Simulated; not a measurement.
# C₂H (doublet): from Hartree-Fock to the top rungs at distance C1–H3 = 2.353 Å, 6-31G

Aim: climb from Hartree-Fock through coupled cluster and multireference methods for C₂H (doublet) at one geometry and basis, and see what each rung misses.

Program: an electronic-structure code, Gaussian basis. Level of theory: 6-31G, core rule «outside noble gas», up to 2 orbitals frozen. These are calculated values, not measurements.

To be run: UHF; CCSD(T) on ROHF; CCSD(T) on UHF; BCCD(T) on ROHF; CISD; CCSDT(Q) on ROHF; CCSDT(Q) on UHF; CCSDTQ on ROHF; CASSCF and MRCISD+Q, 3 electrons in 3 orbitals; CASSCF and NEVPT2, 3 electrons in 3 orbitals; CASSCF and MRCISD+Q, 9 electrons in 9 orbitals; CASSCF and MRCISD+Q(relaxed), 9 electrons in 9 orbitals; CASSCF and NEVPT2, 9 electrons in 9 orbitals; Full CI.

22 further runs of the same task are left out: 1 for a mislabelled method, 18 that didn't finish, 3 set aside as unsound or not needed.

### Step 1. What is computed

The geometry derives from a PBE0/def2-TZVP stationary point (not a proven minimum). One bond is set to the value named and the two fragments are kept rigid.

3 atoms, charge 0, spin multiplicity 2.

Atoms are counted from 1 here; the program's logs count them from 0.

Bond lengths: C1–C2 1.200 Å.

In the tables R marks a restricted open-shell determinant and U an unrestricted one; 'valence' is the active space of 9 electrons in 9 orbitals; 'pair' is the active space of 3 electrons in 3 orbitals; energies count from the table's Hartree-Fock row.

### Step 2. UHF

Contents of in.yaml:

```yaml
crystal:
  periodic: [false, false, false]
  atoms:
    - {symbol: C, position_ang: [0.000000, 0.000000, -0.384261]}
    - {symbol: C, position_ang: [0.000000, 0.000000, -1.584477]}
    - {symbol: H, position_ang: [0.000000, 0.000000, 1.968739]}
basis:
  gaussian: {orbitals: 6-31G}
magnetization: {spin_polarized: true, initial_magnetization: 1}
hamiltonian: {xc: hf}
output: {orbitals: {seedname: orbitals}}
```

The run is started by

```
$ dft run in.yaml --threads 1 --pin off --events-out ev --progress --plain --max-ram 2393MiB
```

The program printed:

```text
Functional definition: HF
  name "HF"
  cite "Fock, Z. Phys. 61, 126 (1930) doi:10.1007/BF01340294"
  parent pbe
  exchange = exact_x
  correlation = 0
286 factors; integrals over basis functions are off by at most 2.1e-4 eV
mean field evaluation 1: about -2060.8193 eV, gradient 1.2e1 eV
mean field evaluation 2: about -2060.8300 eV, gradient 1.2e1 eV
mean field evaluation 4: about -2063.6407 eV, gradient 5.4e0 eV
mean field evaluation 8: about -2063.5220 eV, gradient 4.5e0 eV
mean field evaluation 16: about -2067.4905 eV, gradient 3.3e-3 eV
mean field evaluation 32: about -2067.4896 eV, gradient 7.7e-5 eV
mean field evaluation 64: about -2066.3802 eV, gradient 5.1e-2 eV
mean field evaluation 96: about -2063.7208 eV, gradient 3.4e0 eV
mean field evaluation 128: about -2063.7914 eV, gradient 2.6e0 eV
mean field -2067.48961308 eV, -75.9788418859 hartree, gradient 1.9e-5 eV, S^2 2.290545; 4 other end points of the search recorded, 0 dependent functions left out
reference -2067.48961308 eV, -75.9788418859 hartree; 7, 6 occupied and 13, 14 virtual orbitals, 286 factors
Total energy: -2067.48961308 eV, -75.9788418859 hartree
```

It took 0.18 s on 1 thread of Arm Neoverse V2, shared host.

From the report: ⟨S²⟩ of the determinant 2.291 (pure doublet: 0.75). The determinant is far from a pure spin state, so its energy mixes those of several spin states (harmless only where they are near-degenerate, as at dissociation).

### Step 3. CCSD(T) on ROHF

Edit in.yaml of step 2 so:

```diff
@@ -8,4 +8,3 @@
   gaussian: {orbitals: 6-31G}
-magnetization: {spin_polarized: true, initial_magnetization: 1}
-hamiltonian: {xc: hf}
-output: {orbitals: {seedname: orbitals}}
+magnetization: {spin_polarized: false, initial_magnetization: 1}
+correlation: {method: ccsd_t, electrons: outside_noble_gas}
```

Launched as before.

The program printed (excerpt; [...] marks lines left out):

```text
Functional definition: HF
  name "HF"
  cite "Fock, Z. Phys. 61, 126 (1930) doi:10.1007/BF01340294"
  parent pbe
[...]
286 factors; integrals over basis functions are off by at most 2.1e-4 eV
[...]
mean field -2064.04868926 eV, -75.8523902678 hartree, gradient 1.6e-6 eV, S^2 0.750000; 16 other end points of the search recorded, 0 dependent functions left out
[...]
determinant -2064.04868926 eV, -75.8523902678 hartree, with singles and doubles -2071.14321111 eV, -76.1131091368 hartree
determinant -2063.82058996 eV, -75.8440077732 hartree, with singles and doubles -2070.97193689 eV, -76.1068149256 hartree
determinant -2063.78690888 eV, -75.8427700163 hartree, with singles and doubles -2070.16320387 eV, -76.0770945352 hartree
determinant -2063.77195824 eV, -75.8422205905 hartree, with singles and doubles -2071.10177026 eV, -76.1115862138 hartree
[...]
determinant -2063.77195824 eV, -75.8422205905 hartree, with singles and doubles -2071.25496750 eV, -76.1172161085 hartree
determinant -2063.20940077 eV, -75.8215469848 hartree, with singles and doubles -2071.32236338 eV, -76.1196928614 hartree
unrestricted determinant -2067.48961308 eV, -75.9788418859 hartree, S^2 2.2905
2 core orbitals not correlated: weight in the atoms' cores, before any rotation towards them, 1.000 or more for the frozen orbitals, at most 0.000 for the correlated occupied ones
reference -2063.77195824 eV, -75.8422205905 hartree; 5, 4 occupied and 13, 14 virtual orbitals, 286 factors
second order -7.14021663 eV of doubles, -0.01379726 eV of singles
cycle   1  -6.03063327 eV  change    6.2e-1 eV  update   1.5e-1
[...]
cycle  25  -7.48297647 eV  change    3.1e-6 eV  update   2.1e-6
perturbative correction -0.54755839 eV, -0.0201223996 hartree
WARN: these amplitudes may be one of several solutions (largest doubles amplitude 0.31, level shift 1.44 eV)
Total energy: -2071.80249310 eV, -76.1373373034 hartree
```

It took 1.4 s on 1 thread of Arm Neoverse V2, shared host.

From the report: correlation -8.0305 eV; T1 0.106; largest double amplitude 0.31. The report flags that the cluster equations may have other roots.

### Step 4. CCSD(T) on UHF

Edit in.yaml of step 3 so:

```diff
@@ -8,3 +8,3 @@
   gaussian: {orbitals: 6-31G}
-magnetization: {spin_polarized: false, initial_magnetization: 1}
+magnetization: {spin_polarized: true, initial_magnetization: 1}
 correlation: {method: ccsd_t, electrons: outside_noble_gas}
```

Same command.

The program printed (excerpt; [...] marks lines left out):

```text
Functional definition: HF
  name "HF"
  cite "Fock, Z. Phys. 61, 126 (1930) doi:10.1007/BF01340294"
  parent pbe
[...]
286 factors; integrals over basis functions are off by at most 2.1e-4 eV
[...]
mean field -2067.48961308 eV, -75.9788418859 hartree, gradient 1.3e-6 eV, S^2 2.290547; 24 other end points of the search recorded, 0 dependent functions left out
determinant -2067.48961308 eV, -75.9788418859 hartree, with singles and doubles -2071.25725785 eV, -76.1173002773 hartree
determinant -2067.08335932 eV, -75.9639123356 hartree, with singles and doubles -2070.75250118 eV, -76.0987508119 hartree
determinant -2066.41292755 eV, -75.9392744226 hartree, with singles and doubles -2070.41009183 eV, -76.0861675004 hartree
determinant -2066.38027038 eV, -75.9380742935 hartree, with singles and doubles -2070.37152536 eV, -76.0847502087 hartree
[...]
determinant -2064.47828828 eV, -75.8681777406 hartree, with singles and doubles -2071.25095763 eV, -76.1170687485 hartree
determinant -2064.47828828 eV, -75.8681777406 hartree, with singles and doubles -2071.39212295 eV, -76.1222564784 hartree
determinant -2064.47304181 eV, -75.8679849363 hartree, with singles and doubles -2070.67971953 eV, -76.0960761357 hartree
2 core orbitals not correlated: weight in the atoms' cores, before any rotation towards them, 1.000 or more for the frozen orbitals, at most 0.000 for the correlated occupied ones
reference -2067.48961308 eV, -75.9788418859 hartree; 5, 4 occupied and 13, 14 virtual orbitals, 286 factors
second order -2.61508062 eV of doubles, -0.00000000 eV of singles
cycle   1  -3.90125340 eV  change   -1.1e-6 eV  update   5.4e-6
[...]
cycle   6  -3.90128765 eV  change   -4.1e-6 eV  update   9.0e-7
perturbative correction -0.15337105 eV, -0.0056362823 hartree
WARN: the results are in doubt because among natural orbitals full CI differs from the method by -0.173 eV
Total energy: -2071.54427179 eV, -76.1278478451 hartree
In doubt: among natural orbitals full CI differs from the method by -0.173 eV
```

It took 2 s on 1 thread of Arm Neoverse V2, shared host.

From the report: ⟨S²⟩ of the determinant 2.291 (pure doublet: 0.75); correlation -4.0547 eV; T1 0.085; largest double amplitude 0.15. The determinant is far from a pure spin state, so its energy mixes those of several spin states (harmless only where they are near-degenerate, as at dissociation). Mind the lines of doubt at the end of the log.

### Step 5. BCCD(T) on ROHF

Edit in.yaml of step 4 so:

```diff
@@ -8,3 +8,3 @@
   gaussian: {orbitals: 6-31G}
-magnetization: {spin_polarized: true, initial_magnetization: 1}
-correlation: {method: ccsd_t, electrons: outside_noble_gas}
+magnetization: {spin_polarized: false, initial_magnetization: 1}
+correlation: {method: bccd_t, electrons: outside_noble_gas}
```

Same command.

The program printed (excerpt; [...] marks lines left out):

```text
Functional definition: HF
  name "HF"
  cite "Fock, Z. Phys. 61, 126 (1930) doi:10.1007/BF01340294"
  parent pbe
[...]
286 factors; integrals over basis functions are off by at most 2.1e-4 eV
[...]
mean field -2064.04868926 eV, -75.8523902678 hartree, gradient 1.6e-6 eV, S^2 0.750000; 16 other end points of the search recorded, 0 dependent functions left out
[...]
determinant -2064.04868926 eV, -75.8523902678 hartree, with singles and doubles -2071.14321111 eV, -76.1131091368 hartree
determinant -2063.82058996 eV, -75.8440077732 hartree, with singles and doubles -2070.97193689 eV, -76.1068149256 hartree
determinant -2063.78690888 eV, -75.8427700163 hartree, with singles and doubles -2070.16320387 eV, -76.0770945352 hartree
determinant -2063.77195824 eV, -75.8422205905 hartree, with singles and doubles -2071.10177026 eV, -76.1115862138 hartree
[...]
determinant -2063.77195824 eV, -75.8422205905 hartree, with singles and doubles -2071.25496750 eV, -76.1172161085 hartree
determinant -2063.20940077 eV, -75.8215469848 hartree, with singles and doubles -2071.32236338 eV, -76.1196928614 hartree
unrestricted determinant -2067.48961308 eV, -75.9788418859 hartree, S^2 2.2905
2 core orbitals not correlated: weight in the atoms' cores, before any rotation towards them, 1.000 or more for the frozen orbitals, at most 0.000 for the correlated occupied ones
reference -2063.77195824 eV, -75.8422205905 hartree; 5, 4 occupied and 13, 14 virtual orbitals, 286 factors
second order -7.14021663 eV of doubles, -0.01379726 eV of singles
cycle   1  -7.42667922 eV  change    5.6e-2 eV  update   6.8e-2
[...]
cycle  21  -7.59866632 eV  change    2.1e-6 eV  update   5.6e-6
perturbative correction -0.28214810 eV, -0.0103687513 hartree
WARN: the results are in doubt because among natural orbitals full CI differs from the method by -0.102 eV
Total energy: -2071.65277266 eV, -76.1318351785 hartree
In doubt: among natural orbitals full CI differs from the method by -0.102 eV
```

It took 1.8 s on 1 thread of Arm Neoverse V2, shared host.

From the report: correlation -7.8808 eV; largest double amplitude 0.18. Mind the lines of doubt at the end of the log.

### Step 6. CISD

Edit in.yaml of step 5 so:

```diff
@@ -9,2 +9,2 @@
 magnetization: {spin_polarized: false, initial_magnetization: 1}
-correlation: {method: bccd_t, electrons: outside_noble_gas}
+correlation: {active_space: {ras: {orbitals: [4, 1, 13], electrons: 9, max_holes: 2, max_particles: 2}, fixed_orbitals: true}}
```

Launched as before.

The program printed (excerpt; [...] marks lines left out):

```text
Functional definition: HF
  name "HF"
  cite "Fock, Z. Phys. 61, 126 (1930) doi:10.1007/BF01340294"
  parent pbe
[...]
286 factors; integrals over basis functions are off by at most 2.1e-4 eV
[...]
mean field -2064.04868926 eV, -75.8523902678 hartree, gradient 2.5e-6 eV, S^2 0.750000; 17 other end points of the search recorded, 0 dependent functions left out
reference -2064.04868926 eV, -75.8523902678 hartree; 7, 6 occupied and 13, 14 virtual orbitals, 286 factors
state -2070.13182429 eV, -76.0759413570 hartree
Total energy: -2070.13182429 eV, -76.0759413570 hartree
```

Run time: 0.66 s. Hardware: 1 thread of Arm Neoverse V2, shared host.

From the report: 2,084 determinants.

### Step 7. CCSDT(Q) on ROHF

Edit in.yaml of step 6 so:

```diff
@@ -9,2 +9,2 @@
 magnetization: {spin_polarized: false, initial_magnetization: 1}
-correlation: {active_space: {ras: {orbitals: [4, 1, 13], electrons: 9, max_holes: 2, max_particles: 2}, fixed_orbitals: true}}
+correlation: {method: ccsdt_q, electrons: outside_noble_gas}
```

Launched as before.

The program printed (excerpt; [...] marks lines left out):

```text
Functional definition: HF
  name "HF"
  cite "Fock, Z. Phys. 61, 126 (1930) doi:10.1007/BF01340294"
  parent pbe
[...]
450 factors; integrals over basis functions are off by at most 2.9e-8 eV
[...]
mean field -2064.04890560 eV, -75.8523982182 hartree, gradient 1.5e-6 eV, S^2 0.750000; 16 other end points of the search recorded, 0 dependent functions left out
[...]
determinant -2064.04890560 eV, -75.8523982182 hartree, with singles and doubles -2071.14339728 eV, -76.1131159787 hartree
determinant -2063.82074423 eV, -75.8440134425 hartree, with singles and doubles -2070.97232786 eV, -76.1068292933 hartree
determinant -2063.78708379 eV, -75.8427764441 hartree, with singles and doubles -2070.16336313 eV, -76.0771003878 hartree
determinant -2063.77214893 eV, -75.8422275983 hartree, with singles and doubles -2071.10193251 eV, -76.1115921763 hartree
[...]
determinant -2063.77214893 eV, -75.8422275983 hartree, with singles and doubles -2071.25513196 eV, -76.1172221522 hartree
determinant -2063.20959862 eV, -75.8215542554 hartree, with singles and doubles -2071.32252710 eV, -76.1196988782 hartree
unrestricted determinant -2067.48978391 eV, -75.9788481636 hartree, S^2 2.2905
2 core orbitals not correlated: weight in the atoms' cores, before any rotation towards them, 1.000 or more for the frozen orbitals, at most 0.000 for the correlated occupied ones
reference -2063.77214893 eV, -75.8422275983 hartree; 5, 4 occupied and 13, 14 virtual orbitals, 450 factors
second order -7.14025348 eV of doubles, -0.01379732 eV of singles
cycle   1  -6.03062340 eV  change    6.2e-1 eV  update   1.6e-1
[...]
cycle  31  -7.97642421 eV  change    1.2e-7 eV  update   7.2e-7
perturbative correction -0.07224002 eV, -0.0026547718 hartree
WARN: these amplitudes may be one of several solutions (largest doubles amplitude 0.42, level shift 1.44 eV)
Total energy: -2071.82081316 eV, -76.1380105530 hartree
```

Run time: 5.5 s. Hardware: 1 thread of Arm Neoverse V2, shared host.

From the report: correlation -8.0487 eV; T1 0.094; largest double amplitude 0.42. The report flags that the cluster equations may have other roots.

### Step 8. CCSDT(Q) on UHF

Edit in.yaml of step 7 so:

```diff
@@ -8,3 +8,3 @@
   gaussian: {orbitals: 6-31G}
-magnetization: {spin_polarized: false, initial_magnetization: 1}
+magnetization: {spin_polarized: true, initial_magnetization: 1}
 correlation: {method: ccsdt_q, electrons: outside_noble_gas}
```

Same command.

The program printed (excerpt; [...] marks lines left out):

```text
Functional definition: HF
  name "HF"
  cite "Fock, Z. Phys. 61, 126 (1930) doi:10.1007/BF01340294"
  parent pbe
[...]
450 factors; integrals over basis functions are off by at most 2.9e-8 eV
[...]
mean field -2067.48978391 eV, -75.9788481636 hartree, gradient 1.3e-6 eV, S^2 2.290522; 24 other end points of the search recorded, 0 dependent functions left out
determinant -2067.48978391 eV, -75.9788481636 hartree, with singles and doubles -2071.25742754 eV, -76.1173065132 hartree
determinant -2067.08354567 eV, -75.9639191837 hartree, with singles and doubles -2070.75268621 eV, -76.0987576118 hartree
determinant -2066.41310049 eV, -75.9392807781 hartree, with singles and doubles -2070.41027437 eV, -76.0861742088 hartree
determinant -2066.38043908 eV, -75.9380804930 hartree, with singles and doubles -2070.37169692 eV, -76.0847565134 hartree
[...]
determinant -2065.92148465 eV, -75.9212142290 hartree, with singles and doubles -2071.44936572 eV, -76.1243601113 hartree
determinant -2064.47848329 eV, -75.8681849072 hartree, with singles and doubles -2071.25111201 eV, -76.1170744218 hartree
determinant -2064.47848329 eV, -75.8681849072 hartree, with singles and doubles -2071.39228800 eV, -76.1222625438 hartree
determinant -2064.47323900 eV, -75.8679921829 hartree, with singles and doubles -2070.67992191 eV, -76.0960835728 hartree
2 core orbitals not correlated: weight in the atoms' cores, before any rotation towards them, 1.000 or more for the frozen orbitals, at most 0.000 for the correlated occupied ones
reference -2067.48978391 eV, -75.9788481636 hartree; 5, 4 occupied and 13, 14 virtual orbitals, 450 factors
second order -2.61513067 eV of doubles, -0.00000000 eV of singles
cycle   1  -2.88560117 eV  change   -2.7e-1 eV  update   9.5e-2
[...]
cycle  34  -4.18212227 eV  change    4.9e-8 eV  update   2.4e-7
perturbative correction -0.05682446 eV, -0.0020882604 hartree
Total energy: -2071.72873064 eV, -76.1346265827 hartree
```

It took 5.5 s on 1 thread of Arm Neoverse V2, shared host.

From the report: ⟨S²⟩ of the determinant 2.291 (pure doublet: 0.75); correlation -4.2389 eV; T1 0.098; largest double amplitude 0.23. The determinant is far from a pure spin state, so its energy mixes those of several spin states (harmless only where they are near-degenerate, as at dissociation).

### Step 9. CCSDTQ on ROHF

Edit in.yaml of step 8 so:

```diff
@@ -8,3 +8,3 @@
   gaussian: {orbitals: 6-31G}
-magnetization: {spin_polarized: true, initial_magnetization: 1}
-correlation: {method: ccsdt_q, electrons: outside_noble_gas}
+magnetization: {spin_polarized: false, initial_magnetization: 1}
+correlation: {method: ccsdtq, electrons: outside_noble_gas}
```

The command is unchanged.

The program printed (excerpt; [...] marks lines left out):

```text
Functional definition: HF
  name "HF"
  cite "Fock, Z. Phys. 61, 126 (1930) doi:10.1007/BF01340294"
  parent pbe
[...]
450 factors; integrals over basis functions are off by at most 2.9e-8 eV
[...]
mean field -2064.04890560 eV, -75.8523982182 hartree, gradient 1.5e-6 eV, S^2 0.750000; 16 other end points of the search recorded, 0 dependent functions left out
[...]
determinant -2064.04890560 eV, -75.8523982182 hartree, with singles and doubles -2071.14339728 eV, -76.1131159787 hartree
determinant -2063.82074423 eV, -75.8440134425 hartree, with singles and doubles -2070.97232786 eV, -76.1068292933 hartree
determinant -2063.78708379 eV, -75.8427764441 hartree, with singles and doubles -2070.16336313 eV, -76.0771003878 hartree
determinant -2063.77214893 eV, -75.8422275983 hartree, with singles and doubles -2071.10193251 eV, -76.1115921763 hartree
[...]
determinant -2063.82074423 eV, -75.8440134425 hartree, with singles and doubles -2071.24134600 eV, -76.1167155278 hartree
determinant -2063.77214893 eV, -75.8422275983 hartree, with singles and doubles -2071.25513196 eV, -76.1172221522 hartree
determinant -2063.20959862 eV, -75.8215542554 hartree, with singles and doubles -2071.32252710 eV, -76.1196988782 hartree
unrestricted determinant -2067.48978391 eV, -75.9788481636 hartree, S^2 2.2905
2 core orbitals not correlated: weight in the atoms' cores, before any rotation towards them, 1.000 or more for the frozen orbitals, at most 0.000 for the correlated occupied ones
reference -2063.77214893 eV, -75.8422275983 hartree; 5, 4 occupied and 13, 14 virtual orbitals, 450 factors
second order -7.14025348 eV of doubles, -0.01379732 eV of singles
cycle   1  -6.03062340 eV  change    6.2e-1 eV  update   1.6e-1
[...]
cycle  36  -7.99314392 eV  change   -2.5e-7 eV  update   2.6e-7
WARN: these amplitudes may be one of several solutions (largest doubles amplitude 0.42, level shift 1.44 eV)
Total energy: -2071.76529285 eV, -76.1359702193 hartree
```

Run time: 45 s. Hardware: 1 thread of Arm Neoverse V2, shared host; peak memory 0.32 GiB.

From the report: correlation -7.9931 eV; T1 0.088; largest double amplitude 0.42. The report flags that the cluster equations may have other roots.

### Step 10. CASSCF and MRCISD+Q, 3 electrons in 3 orbitals

Edit in.yaml of step 9 so:

```diff
@@ -9,2 +9,2 @@
 magnetization: {spin_polarized: false, initial_magnetization: 1}
-correlation: {method: ccsdtq, electrons: outside_noble_gas}
+correlation: {method: fic_mrcisd_q, electrons: outside_noble_gas, active_space: {window: {electrons: 3, orbitals: 3}}}
```

Same command.

The program printed (excerpt; [...] marks lines left out):

```text
Functional definition: HF
  name "HF"
  cite "Fock, Z. Phys. 61, 126 (1930) doi:10.1007/BF01340294"
  parent pbe
[...]
286 factors; integrals over basis functions are off by at most 2.1e-4 eV
[...]
mean field -2064.04868926 eV, -75.8523902678 hartree, gradient 2.5e-6 eV, S^2 0.750000; 17 other end points of the search recorded, 0 dependent functions left out
reference -2064.04868926 eV, -75.8523902678 hartree; 7, 6 occupied and 13, 14 virtual orbitals, 286 factors
state -2066.54868070 eV, -75.9442632587 hartree
contracted CI cycle   1: correlation 0.00000000 eV, 0.0000000000 hartree, residual 1.59e1 eV
contracted CI cycle   2: correlation -4.21300053 eV, -0.1548249139 hartree, residual 3.23e0 eV
contracted CI cycle   3: correlation -4.49668124 eV, -0.1652499875 hartree, residual 1.34e0 eV
contracted CI cycle   4: correlation -4.54384219 eV, -0.1669831205 hartree, residual 5.50e-1 eV
[...]
contracted CI cycle   5: correlation -3.78912267 eV, -0.1392476898 hartree, residual 6.38e-1 eV
contracted CI cycle   6: correlation -3.80230524 eV, -0.1397321402 hartree, residual 2.77e-1 eV
contracted CI cycle   7: correlation -3.80432014 eV, -0.1398061863 hartree, residual 1.03e-1 eV
contracted CI cycle   8: correlation -3.80456114 eV, -0.1398150432 hartree, residual 4.11e-2 eV
contracted CI cycle   9: correlation -3.80460362 eV, -0.1398166044 hartree, residual 1.71e-2 eV
contracted CI cycle  10: correlation -3.80461087 eV, -0.1398168708 hartree, residual 6.11e-3 eV
contracted CI cycle  11: correlation -3.80461175 eV, -0.1398169028 hartree, residual 2.03e-3 eV
contracted CI cycle  12: correlation -3.80461185 eV, -0.1398169065 hartree, residual 6.37e-4 eV
state -2066.44080010 eV, -75.9402987197 hartree; corrected -2070.80167637 eV, -76.1005579670 hartree
state -2066.54868070 eV, -75.9442632587 hartree; corrected -2071.69720062 eV, -76.1334678761 hartree
Total energy: -2071.69720062 eV, -76.1334678761 hartree
```

It took 0.9 s on 1 thread of Arm Neoverse V2, shared host.

From the report: 9 determinants; active occupations 1.58, 1.00, 0.43.

[end of part 1 of 2]
